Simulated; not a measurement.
With DFT-PBE with PAW potentials, Ru in the hcp (Mg type) structure (P6_3/mmc) relaxes to a = 2.721 Å, c = 4.295 Å. Ru has 12 nearest neighbours from 2.66 Å (anticuboctahedral).

Electronic character: metallic (no gap).

Measured, for comparison: V (Å³/atom) 13.45 [static lattice; 0 K; as given in K. Lejaeghere, V. Van Speybroeck, G. Van Oost et al., Critical reviews in solid state and materials sciences (2013), arXiv:1204.2733] against 13.77. The calculation is for a static lattice.

Symmetry was held in the PBE relaxation. No spin polarisation was allowed. Axis ratios of metals converge slowly with the k-mesh, so a and c are less sure than the volume. Spin–orbit coupling is left out wherever it is not named.

Potentials: the later of the program's two PAW sets.
